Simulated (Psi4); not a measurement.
**C2H3ClF2 (1-chloro-1,1-difluoroethane), step by step**

Wanted: a geometry optimisation (singlet C2H3ClF2, wB97X-D/6-31G*), then the energy (doublet [C2H3ClF2]+, U-wB97X-D/6-31G*), then a geometry optimisation (doublet [C2H3ClF2]+, U-wB97X-D/6-31G*), then a single-point energy (singlet C2H3ClF2, wB97X-D/6-31G*) of C2H3ClF2. 

The results are computed with Psi4 1.11.

**Experimental background.**

NIST CCCBDB quotes, for the gas: dipole moment 2.14 D.

The runs below are set against these values where they give the same quantity.

## Step 1: The structure to begin with

The species is C2H3ClF2 (8 atoms), meant as a singlet with charge 0. SMILES: `CC(F)(F)Cl`. Geometry: relaxed at PBE0-D4/def2-TZVP. The run starts from this shape.

Bond lengths: C1–C2 1.499 Å, C2–F3 1.343 Å, C2–F4 1.343 Å, C2–Cl5 1.781 Å, C1–H6 1.088 Å, C1–H7 1.091 Å, C1–H8 1.088 Å. Some angles: C1–C2–F3 111.0°, C1–C2–F4 111.0°, C1–C2–Cl5 112.0°, F3–C2–F4 106.8°, F3–C2–Cl5 107.9°, F4–C2–Cl5 107.9°, C2–C1–H6 109.7°, C2–C1–H7 108.3°, C2–C1–H8 109.7°, H6–C1–H7 109.7°.

## Step 2: A structure relaxation at wB97X-D/6-31G(d) (density fitting, Cartesian functions) (run 1)

run.py reads:

```python
import psi4

psi4.set_memory('1600 MB')
psi4.set_num_threads(1)
psi4.core.set_output_file('output.dat', False)

geom = psi4.geometry("""
0 1
C     -0.591960    -0.305640     0.477310
C      0.524930     0.179790    -0.395910
F      1.713900     0.014330     0.206290
F      0.571970    -0.511300    -1.546500
Cl     0.352900     1.905700    -0.801400
H     -0.600880     0.257090     1.409000
H     -0.428120    -1.363800     0.687730
H     -1.542750    -0.176190    -0.036530
""")

options = {'reference': 'rks'}
psi4.set_options(options)

energy_value, wavefunction = psi4.optimize("wb97x-d/6-31G*", return_wfn=True)
print('E =', round(energy_value, 9))
print(geom.to_string(dtype='xyz', units='Angstrom'))
```

On the command line:

```sh
$ python run.py
```

output.dat:

```text
[...]
  Running in c1 symmetry.
[...]
  Nuclear repulsion =  246.384739050424258
[...]
  Multiplicity = 1
[...]
  Nalpha       = 25
  Nbeta        = 25
[...]
    Number of basis functions: 85
[...]
   @DF-RKS iter   1:  -737.67944649459184   -2.80576e-01   6.51777e-03 DIIS/ADIIS
[...]
   @DF-RKS iter   8:  -737.80788358950485   -1.59162e-12   3.57663e-09 DIIS
[...]
    Orbital Energies [Eh]
    ---------------------
    Doubly Occupied:
       1A   -101.718128     2A    -24.856801     3A    -24.856800
       4A    -10.529154     5A    -10.323986     6A     -9.591789
       7A     -7.340225     8A     -7.330550     9A     -7.330480
      10A     -1.388035    11A     -1.322622    12A     -0.968175
      13A     -0.873397    14A     -0.747497    15A     -0.666346
      16A     -0.635146    17A     -0.622404    18A     -0.542797
      19A     -0.530154    20A     -0.519459    21A     -0.499270
      22A     -0.492215    23A     -0.445856    24A     -0.408250
      25A     -0.406168
[...]
  @DF-RKS Final Energy:  -737.80788358950485
   => Energetics <=
    Nuclear Repulsion Energy =            245.2636892550622747
    One-Electron Energy =               -1506.3248842839827830
    Two-Electron Energy =                 566.9540604074149996
    DFT Exchange-Correlation Energy =     -43.6985168186825206
    Empirical Dispersion Energy =          -0.0022321493168294
    VV10 Nonlocal Energy =                  0.0000000000000000
    Total Energy =                       -737.8078835895048542
[...]
 Multipole Moments:
 ------------------------------------------------------------------------------------
     Multipole            Electronic (a.u.)      Nuclear  (a.u.)        Total (a.u.)
 ------------------------------------------------------------------------------------
 L = 1.  Multiply by 2.5417464519 to convert [e a0] to [Debye]
 Dipole X            :          4.3253282           -4.9124536           -0.5871254
 Dipole Y            :          2.1119909           -2.5059510           -0.3939601
 Dipole Z            :         -3.4513012            3.9519478            0.5006466
 Magnitude           :                                                    0.8663532
[...]
  -Total Gradient:
     Atom            X                  Y                   Z
    ------   -----------------  -----------------  -----------------
       1        0.000056918623     0.000062756294    -0.000055886669
       2       -0.000017519434     0.000112249112    -0.000022886085
       3        0.000030156913     0.000091171939    -0.000004666519
       4       -0.000005914326     0.000073830150    -0.000060816185
       5       -0.000010500732     0.000120257759    -0.000028674693
       6        0.000079389662     0.000061497095    -0.000053183656
       7        0.000132347128     0.000034417241    -0.000096129272
       8        0.000064724263     0.000054968631    -0.000075748853
[...]
    Final optimized geometry and variables:
    Molecular point group: c1
    Full point group: C1
    Geometry (in Angstrom), charge = 0, multiplicity = 1:
    C           -1.120812975111    -0.854653204859     0.986486932647
    C            0.003392030989    -0.370678461243     0.108927429489
    F            1.190545236105    -0.533623303490     0.717074723032
    F            0.043780617561    -1.061360467490    -1.043050861040
    CL          -0.167213836385     1.371727405209    -0.302336270115
    H           -1.131495716144    -0.294797491740     1.922600243625
    H           -0.954413160845    -1.914613553071     1.195894332639
    H           -2.075421440879    -0.729203045531     0.473801824391
[...]
```

Standard output:

```text
Some dependencies such as QCElemental have not yet finished migration to pydantic v2. If issues are encountered please downgrade pydantic or upgrade QCElemental as appropriate
	Previous geometry is closer to target in internal coordinates, so using that one.

	Best geometry has RMS(Delta(q)) = 1.59e-06

	Unable to completely converge to displaced geometry.
	RMS(dx):  1.426e-06 	Max(dx):  2.970e-06 	RMS(dq):  2.841e-06
	Previous geometry is closer to target in internal coordinates, so using that one.

	Best geometry has RMS(Delta(q)) = 1.38e-06

	Previous geometry is closer to target in internal coordinates, so using that one.

	Best geometry has RMS(Delta(q)) = 3.77e-07

Optimizer: Optimization complete!
E = -737.80788359
8
0 1 C2ClF2H3
C                    -1.120812975111    -0.854653204859     0.986486932647
C                     0.003392030989    -0.370678461243     0.108927429489
F                     1.190545236105    -0.533623303490     0.717074723032
F                     0.043780617561    -1.061360467490    -1.043050861040
Cl                   -0.167213836385     1.371727405209    -0.302336270115
H                    -1.131495716144    -0.294797491740     1.922600243625
H                    -0.954413160845    -1.914613553071     1.195894332639
H                    -2.075421440879    -0.729203045531     0.473801824391
```

Wall time 20 s (1 thread of Intel Xeon 6975P-C (Granite Rapids), shared host); peak memory 0.73 GiB.

Steps, from the record of the run:

```
step  energy from the first frame kept (eV)  largest force (eV/Å)
   0                                 0.0000                0.3493
   1                                -0.0055                0.1395
   2                                -0.0057                0.0606
   3                                -0.0058                0.0086
```

After the run. Bond lengths: C1–C2 1.506 Å, C2–F3 1.344 Å, C2–F4 1.344 Å, C2–Cl5 1.798 Å, C1–H6 1.091 Å, C1–H7 1.093 Å, C1–H8 1.091 Å. Some angles: C1–C2–F3 110.9°, C1–C2–F4 110.9°, C1–C2–Cl5 111.9°, F3–C2–F4 107.4°, F3–C2–Cl5 107.7°, F4–C2–Cl5 107.7°, C2–C1–H6 110.0°, C2–C1–H7 108.0°, C2–C1–H8 110.0°, H6–C1–H7 109.6°.

## Step 3: The doublet cation: a single-point energy at U-wB97X-D/6-31G(d) (density fitting, Cartesian functions) (run 2)

input.dat reads:

```
memory 1600 mb

molecule geom {
  1 2
  C
  C 1 1.506047
  F 2 1.343774 1 110.90293
  F 2 1.343773 3 107.40315 1 -121.32926
  Cl 2 1.798395 4 107.74568 3 115.82812
  H 1 1.090808 2 110.02507 4 179.18592
  H 1 1.093187 6 109.5572 2 118.62994
  H 1 1.090807 6 109.61841 7 120.24953
  symmetry c1
}

set basis 6-31G*
set reference uks

energy_value, wavefunction = energy("wb97x-d", return_wfn=True)
```

On the command line:

```sh
$ psi4 -n 1 input.dat output.dat
```

output.dat:

```text
[...]
  Running in c1 symmetry.
[...]
  Nuclear repulsion =  245.263666234286291
[...]
  Multiplicity = 2
[...]
  Nalpha       = 25
  Nbeta        = 24
[...]
    Number of basis functions: 85
[...]
   @DF-UKS iter   1:  -737.21532390050777    1.44725e-01   6.90564e-03 DIIS/ADIIS
[...]
   @DF-UKS iter  13:  -737.36915748913998   -3.56252e-08   3.56058e-07 DIIS
[...]
   @S^2 Observed:                7.530293490E-01
[...]
    Orbital Energies [Eh]
    ---------------------
    Alpha Occupied:
       1A   -102.094730     2A    -25.085815     3A    -25.085809
       4A    -10.782687     5A    -10.545684     6A     -9.964688
       7A     -7.720445     8A     -7.706876     9A     -7.698120
      10A     -1.616626    11A     -1.548182    12A     -1.305655
      13A     -1.117331    14A     -0.983335    15A     -0.900191
      16A     -0.892826    17A     -0.852682    18A     -0.791237
      19A     -0.768797    20A     -0.748096    21A     -0.744320
      22A     -0.725583    23A     -0.712484    24A     -0.706033
      25A     -0.690626
    Alpha Virtual:
[...]
  @DF-UKS Final Energy:  -737.36915748913998
   => Energetics <=
    Nuclear Repulsion Energy =            245.2636662342862905
    One-Electron Energy =               -1492.8273848493399782
    Two-Electron Energy =                 553.6777521533076651
    DFT Exchange-Correlation Energy =     -43.4809588777876641
    Empirical Dispersion Energy =          -0.0022321496063882
    VV10 Nonlocal Energy =                  0.0000000000000000
    Total Energy =                       -737.3691574891399796
  UHF NO Occupations:
  HONO-2 :   23  A 1.9994920
  HONO-1 :   24  A 1.9992259
[...]
 Multipole Moments:
 ------------------------------------------------------------------------------------
     Multipole            Electronic (a.u.)      Nuclear  (a.u.)        Total (a.u.)
 ------------------------------------------------------------------------------------
 L = 1.  Multiply by 2.5417464519 to convert [e a0] to [Debye]
 Dipole X            :         -1.2560030            0.3099646           -0.9460384
 Dipole Y            :          0.7361795           -0.1816782            0.5545013
 Dipole Z            :          5.9596253           -6.7750133           -0.8153880
 Magnitude           :                                                    1.3664984
[...]
```

Wall time 8.1 s (1 thread of Intel Xeon 6975P-C (Granite Rapids), shared host); peak memory 0.67 GiB.

## Step 4: The doublet cation: a structure relaxation at U-wB97X-D/6-31G(d) (density fitting, Cartesian functions) (run 3)

c2h3clf2.xyz reads:

```xyz
8
C2H3ClF2
C     -0.597035    -0.310640     0.482104
C      0.527170     0.173334    -0.395455
F      1.714324     0.010389     0.212692
F      0.567559    -0.517348    -1.547433
Cl     0.356565     1.915740    -0.806719
H     -0.607717     0.249215     1.418218
H     -0.430635    -1.370601     0.691512
H     -1.551643    -0.185190    -0.030581
```

job.py reads:

```python
import psi4

psi4.set_memory('1600 MB')
psi4.set_num_threads(1)
psi4.set_output_file('run.log', False)

with open('c2h3clf2.xyz') as f:
    atoms = ''.join(f.readlines()[2:])
m = psi4.geometry('1 2\n' + atoms + 'symmetry c1')

options = {'basis': '6-31G*', 'reference': 'uks'}
psi4.set_options(options)

E = psi4.optimize("wb97x-d", molecule=m)
print(f'total energy {E:.8f} hartree = {E * 27.211386:.5f} eV')
print(m.to_string(dtype='xyz', units='Angstrom'))
for k, v in sorted(psi4.core.scalar_variables().items()):
    print(f'{k:45s} {v:18.10f}')
```

On the command line:

```sh
$ python job.py
```

run.log:

```text
[...]
  Running in c1 symmetry.
[...]
  Nuclear repulsion =  245.263687356240098
[...]
  Multiplicity = 2
[...]
  Nalpha       = 25
  Nbeta        = 24
[...]
    Number of basis functions: 85
[...]
    Final optimized geometry and variables:
    Molecular point group: c1
    Full point group: C1
    Geometry (in Angstrom), charge = 1, multiplicity = 2:
    C           -1.074539368694    -1.128878359797     1.038562283085
    C            0.122842724573    -1.013752447619     0.223919207202
    F            1.251768398730    -0.765526517342     0.709922608411
    F            0.136666541099    -1.278693838063    -1.001602452974
    CL          -0.310064844251     1.949803857101    -0.382596519436
    H           -1.001466009277    -0.490671786405     1.921869528361
    H           -1.114535759585    -2.179961350144     1.379767011739
    H           -1.967122811856    -0.935063851633     0.439721932091
[...]
```

On the terminal:

```text
Optimizer: Optimization complete!
total energy -737.40365219 hartree = -20065.77542 eV
8
1 2 C2ClF2H3
C                    -1.074539368694    -1.128878359797     1.038562283085
C                     0.122842724573    -1.013752447619     0.223919207202
F                     1.251768398730    -0.765526517342     0.709922608411
F                     0.136666541099    -1.278693838063    -1.001602452974
Cl                   -0.310064844251     1.949803857101    -0.382596519436
H                    -1.001466009277    -0.490671786405     1.921869528361
H                    -1.114535759585    -2.179961350144     1.379767011739
H                    -1.967122811856    -0.935063851633     0.439721932091

CURRENT ENERGY                                   -737.4036521923
CURRENT REFERENCE ENERGY                         -737.4036521923
DD SOLVATION ENERGY                                 0.0000000000
DFT FUNCTIONAL TOTAL ENERGY                      -737.4009534566
DFT TOTAL ENERGY                                 -737.4036521923
DFT VV10 ENERGY                                     0.0000000000
DFT XC ENERGY                                     -43.4290997427
DISPERSION CORRECTION ENERGY                       -0.0026987358
GRID ELECTRONS ALPHA                               24.9999828324
GRID ELECTRONS BETA                                23.9999828837
GRID ELECTRONS TOTAL                               48.9999657161
NUCLEAR REPULSION ENERGY                          216.4453933567
ONE-ELECTRON ENERGY                             -1435.6901987181
OPTIMIZATION ITERATIONS                            17.0000000000
PCM POLARIZATION ENERGY                             0.0000000000
PE ENERGY                                           0.0000000000
SCF ITERATION ENERGY                             -737.4036521923
SCF ITERATIONS                                     10.0000000000
SCF TOTAL ENERGY                                 -737.4036521923
TWO-ELECTRON ENERGY                               525.2729516474
WB97X-D DISPERSION CORRECTION ENERGY               -0.0026987358
XC GRID RADIAL POINTS                              75.0000000000
XC GRID SPHERICAL POINTS                          302.0000000000
XC GRID TOTAL POINTS                           170774.0000000000
```

Run time: 2.4 min. Hardware: 1 thread of Intel Xeon 6975P-C (Granite Rapids), shared host; peak memory 0.74 GiB.

Steps, from the record of the run:

```csv
step,energy from the first frame kept (eV),largest force (eV/Å)
0,0.0000,4.4391
1,-0.2517,2.1774
2,-0.3723,0.4746
3,-0.3912,0.6642
4,-0.4456,1.0939
5,-0.5134,1.7615
6,-0.6327,1.1426
7,-0.8606,0.5777
8,-0.9081,0.6699
9,-0.9282,0.3660
10,-0.9345,0.2304
11,-0.9374,0.0660
12,-0.9381,0.0298
13,-0.9385,0.0141
14,-0.9386,0.0155
15,-0.9386,0.0107
16,-0.9387,0.0030
```

After the run. Bond lengths: C1–C2 1.453 Å, C2–F3 1.254 Å, C2–F4 1.254 Å, C1–H6 1.092 Å, C1–H7 1.106 Å, C1–H8 1.092 Å. Angles: C1–C2–F3 122.7°, C1–C2–F4 122.7°, F3–C2–F4 114.2°, C2–C1–H6 110.6°, C2–C1–H7 106.2°, C2–C1–H8 110.6°, H6–C1–H7 108.0°, H6–C1–H8 113.2°, H7–C1–H8 108.0°. A long bond or contact: C2–Cl5 3.056 Å.

## Step 5: The energy at wB97X-D/6-31G(d) (density fitting, Cartesian functions) (run 4)

input.in reads:

```
memory 1600 MB

molecule {
  0 1
  C     -0.550761    -0.584866     0.534180
  C      0.646621    -0.469740    -0.280463
  F      1.775547    -0.221514     0.205540
  F      0.660445    -0.734681    -1.505985
  Cl     0.213714     2.493816    -0.886979
  H     -0.477687     0.053341     1.417487
  H     -0.590757    -1.635949     0.875384
  H     -1.443344    -0.391051    -0.064661
}

set basis 6-31G*

result, w = energy("wb97x-d", return_wfn=True)
print_variables()
```

On the command line:

```sh
$ psi4 input.in input.out -n 1
```

input.out:

```text
[...]
  Running in c1 symmetry.
[...]
  Nuclear repulsion =  216.445398803267580
[...]
  Multiplicity = 1
[...]
  Nalpha       = 25
  Nbeta        = 25
[...]
    Number of basis functions: 85
[...]
   @DF-RKS iter   1:  -737.51417668379725   -3.30604e-01   6.91439e-03 ADIIS/DIIS
[...]
   @DF-RKS iter  11:  -737.70742374085353   -7.71062e-07   8.64880e-07 DIIS
[...]
    Orbital Energies [Eh]
    ---------------------
    Doubly Occupied:
       1A   -101.587120     2A    -24.987875     3A    -24.987869
       4A    -10.630289     5A    -10.393145     6A     -9.454300
       7A     -7.199770     8A     -7.195559     9A     -7.195518
      10A     -1.539448    11A     -1.468678    12A     -0.977356
      13A     -0.855064    14A     -0.792382    15A     -0.763891
      16A     -0.737405    17A     -0.726152    18A     -0.642199
      19A     -0.632384    20A     -0.594656    21A     -0.579502
      22A     -0.574936    23A     -0.294718    24A     -0.285920
      25A     -0.285655
[...]
  @DF-RKS Final Energy:  -737.70742374085353
   => Energetics <=
    Nuclear Repulsion Energy =            216.4453988032675795
    One-Electron Energy =               -1447.6726843785338588
    Two-Electron Energy =                 537.1307124491370359
    DFT Exchange-Correlation Energy =     -43.6081518787642182
    Empirical Dispersion Energy =          -0.0026987359600908
    VV10 Nonlocal Energy =                  0.0000000000000000
    Total Energy =                       -737.7074237408535282
[...]
 Multipole Moments:
 ------------------------------------------------------------------------------------
     Multipole            Electronic (a.u.)      Nuclear  (a.u.)        Total (a.u.)
 ------------------------------------------------------------------------------------
 L = 1.  Multiply by 2.5417464519 to convert [e a0] to [Debye]
 Dipole X            :          4.7070393           -4.8537464           -0.1467072
 Dipole Y            :         -0.5688051           -3.2367214           -3.8055265
 Dipole Z            :         -2.8962097            4.1328075            1.2365979
 Magnitude           :                                                    4.0040891
[...]
```

It took 5.4 s on 1 thread of Intel Xeon 6975P-C (Granite Rapids), shared host; peak memory 0.65 GiB.

## Step 6: Outcome

| quantity | value |
| --- | --- |
| run 1, wB97X-D/6-31G*: total energy at the end | -737.80788 Eh |
| run 1, wB97X-D/6-31G*: dipole moment | 2.20 D |
| run 1, wB97X-D/6-31G*: HOMO energy | -11.05 eV |
| run 1, wB97X-D/6-31G*: LUMO energy | 2.48 eV |
| run 1, wB97X-D/6-31G*: HOMO–LUMO gap | 13.53 eV |
| run 1, wB97X-D/6-31G*: dispersion energy | -5.86 kJ/mol |
| doublet cation, run 2: total energy | -737.36916 Eh |
| doublet cation, run 2: HOMO energy (highest over α and β) | -18.64 eV |
| doublet cation, run 2: LUMO energy (lowest over α and β) | -12.71 eV |
| doublet cation, run 2: dispersion energy | -5.86 kJ/mol |
| doublet cation, run 2: ⟨S²⟩ | 0.753 |
| doublet cation, run 3: total energy at the end | -737.40365 Eh |
| doublet cation, run 3: HOMO energy (highest over α and β) | -15.91 eV |
| doublet cation, run 3: LUMO energy (lowest over α and β) | -9.01 eV |
| doublet cation, run 3: dispersion energy | -7.09 kJ/mol |
| run 4, wB97X-D/6-31G*: total energy | -737.70742 Eh |
| run 4, wB97X-D/6-31G*: dipole moment | 10.18 D |
| run 4, wB97X-D/6-31G*: HOMO energy | -7.77 eV |
| run 4, wB97X-D/6-31G*: LUMO energy | -2.03 eV |
| run 4, wB97X-D/6-31G*: HOMO–LUMO gap | 5.74 eV |
| run 4, wB97X-D/6-31G*: dispersion energy | -7.09 kJ/mol |
| adiabatic ionisation energy (to the doublet cation, no zero-point term) | 11.000 eV |

In words: The adiabatic ionisation energy (to the doublet cation, no zero-point term) is 11.00 eV (254 kcal/mol). The second species lost a bond as it relaxed, so this leads to another structure. The optimisation (run 1, wB97X-D/6-31G*) took 4 steps and changed the energy by -0.006 eV. At wB97X-D/6-31G*: Experiment gives 2.14 D for the dipole moment (NIST CCCBDB), so the computed value is 0.06 D (2.9 %) too high. The optimisation (doublet cation, run 3) took 17 steps and changed the energy by -0.939 eV. Bonds broke or formed on the way.
